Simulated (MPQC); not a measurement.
# H2O2 (hydrogen peroxide), run twice

Aim: the energy of H2O2 (hydrogen peroxide) at UHF/MINI (Huzinaga).

The results are computed with MPQC 2.3.1.

6 further runs of the same task are left out: 1 that didn't finish, 5 set aside as unsound or not needed.

**What is known from experiment.**

Hydrogen peroxide is a twisted chain in which a single O–O bond joins two hydroxyl groups turned out of a common plane. In the gas the O–O bond is 1.4518 ± 0.0006 Å long and the O–H bond 0.962 ± 0.001 Å, with an H–O–O angle of 100.0 ± 0.1° and a dihedral angle of 113.7 ± 0.2° [2]. These are equilibrium parameters, fitted to the rotational constants of HOOH, HOOD and DOOD after coupled-cluster corrections for vibration [2]. They can be compared directly with a computed minimum, though they are not wholly independent of theory.

The measured rotational constants describe the vibrating molecule. For the ground state of HOOH, A, B and C are 301730.35, 26168.41 and 25158.11 MHz, and for DOOD 165084.51, 23328.73 and 22018.50 MHz, all quoted from earlier work [2]. Vibrational averaging places them below the constants of the static equilibrium structure, so a calculation at the minimum should give larger ones.

The two hydroxyl groups can also tunnel through the trans barrier between mirror-image forms, which splits the ground state. In HOOD, studied by submillimetre and far-infrared spectroscopy in a flowing gas of mixed isotopologues at room temperature, the splitting is 173461.54 ± 0.02 MHz [2], or roughly 6 cm⁻¹. The fit includes interaction between the two sublevels and gives each its own constants: A, B and C are 212836.71, 24848.38 and 23397.99 MHz in the lower, and 212665.34, 24812.97 and 23447.92 MHz in the upper, with fit uncertainties below 0.1 MHz [2]. A static calculation has no such splitting; it appears only when the torsional motion is solved on the potential. It also depends strongly on isotope, and in HOOH is roughly twice as large.

The infrared bands belong to H₂O₂ in ices and are doubtful as frequencies of the free molecule. After electron-irradiated water ice had been warmed to 170 K and most of the water had sublimed, the residue showed the asymmetric bend at 1389 cm⁻¹, the symmetric bend at 1454 cm⁻¹ and their combination at 2848 cm⁻¹ [3]. In the crystalline water ice at 12 K the combination band lay at 2851 ± 2 cm⁻¹ and was about 45 cm⁻¹ wide [3]. Hydrogen bonding stiffens the bends, the asymmetric one most, and so puts them well above their gas-phase positions. H₂¹⁸O₂, formed at 10 K in an ice grown from acetylene, ¹⁸O₂ and hydrogen atoms, absorbed at 832 and 1384 cm⁻¹ in reflection–absorption spectra [1]; the lower band is probably the O–O stretch.

Sources

[1] "Formation of complex molecules in translucent clouds: Acetaldehyde, vinyl alcohol, ketene, and ethanol via nonenergetic processing of C2H2 ice" (2020, arXiv:2002.06971)
[2] "Accidental Interaction in the Torsional Spectrum of Singly Deuterated Hydrogen Peroxide HOOD" (2021, arXiv:2105.09186)
[3] "Formation of Hydrogen, Oxygen, and Hydrogen Peroxide in Electron Irradiated Crystalline Water Ice" (2005, arXiv:astro-ph/0511548)

This is context; the session makes no direct comparison.

## (1) The structure to begin with

H2O2: 4 atoms, total charge 0, spin state singlet. SMILES: `OO`. Geometry: relaxed at PBE0-D4/def2-TZVP.

Bond lengths: O1–O2 1.426 Å, O1–H3 0.965 Å, O2–H4 0.965 Å. Angles: O1–O2–H4 101.1°, O2–O1–H3 101.1°.

## (2) The input as first written

Contents of run.in:

```
molecule<Molecule>: (
   symmetry = c1
   unit = angstrom
   { atoms geometry } = {
      O  [ -0.486800    -0.581100     0.030600 ]
      O  [ 0.048300     0.728400     0.206900 ]
      H  [ 0.186400    -1.117000     0.467400 ]
      H  [ 0.252100     0.969800    -0.704900 ]
   }
)
basis<GaussianBasisSet>: (
   name = "MINI (Huzinaga)"
   molecule = $:molecule
   puream = yes
)
mpqc: (
   checkpoint = no
   savestate = no
   restart = no
   do_energy = yes
   do_gradient = no
   optimize = no
   mole<UHF>: (
      molecule = $:molecule
      basis = $:basis
      total_charge = 0
      multiplicity = 1
      memory = 1000000000
      print_evals = yes
      print_npa = yes
      maxiter = 62
      guess_wavefunction<ExtendedHuckelWfn>: (
         molecule = $:molecule
         total_charge = 0
         multiplicity = 1
         basis<GaussianBasisSet>: (
            name = "STO-3G"
            molecule = $:molecule
         )
      )
   )
```

Started as:

```bash
$ mpqc run.in > run.out
```

Log:

```text
IPV2::error: syntax error
error occurred at line number 42 (roughly)
in file "<string>"
```

Wall time 0.1 s (1 thread of Arm Neoverse N1, shared host).

## (3) Diagnosis

The program refused the input.

The log says `error occurred at line number 42`. What is wrong: unbalanced parenthesis.

## (4) Second attempt

Contents of mol.in:

```
% emacs should use -*- KeyVal -*- mode
molecule<Molecule>: (
    symmetry = c1
    unit = angstrom
    { atoms geometry } = {
        O  [ -0.486800 -0.581100 0.030600 ]
        O  [ 0.048300 0.728400 0.206900 ]
        H  [ 0.186400 -1.117000 0.467400 ]
        H  [ 0.252100 0.969800 -0.704900 ]
    }
)
basis<GaussianBasisSet>: (
    name = "MINI (Huzinaga)"
    molecule = $:molecule
    puream = yes
)
mpqc: (
    checkpoint = no
    savestate = no
    restart = no
    do_energy = yes
    do_gradient = no
    optimize = no
    mole<UHF>: (
        molecule = $:molecule
        basis = $:basis
        total_charge = 0
        multiplicity = 1
        memory = 1000000000
        print_evals = yes
        print_npa = yes
        maxiter = 100
        guess_wavefunction<ExtendedHuckelWfn>: (
            molecule = $:molecule
            total_charge = 0
            multiplicity = 1
            basis<GaussianBasisSet>: (
                name = "STO-3G"
                molecule = $:molecule
            )
        )
    )
)
```

Started as:

```bash
$ mpqc mol.in > mol.out
```

Log:

```text
MPQC: Massively Parallel Quantum Chemistry
                                   Version 2.3.1

  Using IntegralV3 by default for molecular integrals evaluation

  USCF::init: total charge = 0

  alpha = [ 9 ]
  beta  = [ 9 ]

  Molecular formula H2O2

  The following keywords in "mol.in" were ignored:
    mpqc:mole:guess_wavefunction:multiplicity

  MPQC options:
    matrixkit     = <ReplSCMatrixKit>
    restart       = no
    checkpoint    = no
    savestate     = no
    do_energy     = yes
    do_gradient   = no
    optimize      = no
    write_pdb     = no
    print_mole    = yes
    print_timings = yes

  SCF::compute: energy accuracy = 1.0000000e-06

  nuclear repulsion energy =   37.2831214743

  Using guess wavefunction as starting vector
      Using symmetric orthogonalization.
      n(basis):            12
      Maximum orthogonalization residual = 1.86971
      Minimum orthogonalization residual = 0.360309
      docc = [ 9]
      socc = [ 0]

  Using symmetric orthogonalization.
  n(basis):            12
  Maximum orthogonalization residual = 2.01726
  Minimum orthogonalization residual = 0.325572
  Beginning iterations.  Basis is MINI (Huzinaga).
  iter     1 energy = -141.8743626619 delta = 9.07210e-01
  iter     2 energy = -148.6563608494 delta = 4.26641e-01
  iter     3 energy = -149.2605855912 delta = 1.92769e-01
  iter     4 energy = -149.4858295398 delta = 1.07719e-01
  iter     5 energy = -149.6352892856 delta = 9.61973e-02
  iter     6 energy = -149.7043119794 delta = 6.47340e-02
  iter     7 energy = -149.7278118051 delta = 4.09507e-02
  iter     8 energy = -149.7343358193 delta = 2.60209e-02
  iter     9 energy = -149.7351129618 delta = 9.57777e-03
  iter    10 energy = -149.7351698358 delta = 2.60238e-03
  iter    11 energy = -149.7350400075 delta = 5.65587e-04
  iter    12 energy = -149.7350404383 delta = 1.88803e-04
  iter    13 energy = -149.7350406138 delta = 6.39091e-05
  iter    14 energy = -149.7350405682 delta = 3.04001e-05
  iter    15 energy = -149.7350405329 delta = 1.07498e-05
  iter    16 energy = -149.7350405262 delta = 3.53831e-06
  iter    17 energy = -149.7350405208 delta = 1.19327e-06

  <S^2>exact = 0.000000
  <S^2>      = -0.000000

  total scf energy = -149.7350405208
Value of the MolecularEnergy: -149.7350405208

  Function Parameters:
    value_accuracy    = 4.521830e-07 (1.000000e-06) (computed)
    gradient_accuracy = 0.000000e+00 (1.000000e-06)
    hessian_accuracy  = 0.000000e+00 (1.000000e-04)

  Molecule:
    Molecular formula: H2O2
    molecule<Molecule>: (
      symmetry = c1
      unit = "angstrom"
      {  n atoms                        geometry                     }={
         1     O [   -0.4868000000    -0.5811000000     0.0306000000]
         2     O [    0.0483000000     0.7284000000     0.2069000000]
         3     H [    0.1864000000    -1.1170000000     0.4674000000]
         4     H [    0.2521000000     0.9698000000    -0.7049000000]
      }
    )
    Atomic Masses:
       15.99491   15.99491    1.00783    1.00783

  Electronic basis:
    GaussianBasisSet:
      nbasis = 12
      nshell = 8
      nprim  = 24
      name = "MINI (Huzinaga)"
  Natural Population Analysis:
     n   atom    charge     ne(S)     ne(P)
      1    O   -0.365759  3.781491  4.584268
      2    O   -0.365747  3.781499  4.584248
      3    H    0.365752  0.634248
      4    H    0.365754  0.634246

  SCF Parameters:
    maxiter = 100
    density_reset_frequency = 10
    level_shift = 0.250000

  UnrestrictedSCF Parameters:
    charge = 0
    nalpha = 9
    nbeta = 9
    alpha = [ 9 ]
    beta  = [ 9 ]

                        CPU Wall
mpqc:                  0.04 0.04
  NAO:                 0.00 0.00
  calc:                0.02 0.02
    vector:            0.02 0.02
      density:         0.00 0.00
      evals:           0.00 0.00
      extrap:          0.00 0.00
      fock:            0.01 0.01
  input:               0.02 0.02
```

Run time: 0.14 s. Hardware: 1 thread of Arm Neoverse N1, shared host.

## (5) Results

At UHF/MINI (Huzinaga):

| quantity | value |
| --- | --- |
| total energy | -149.73504 Eh |
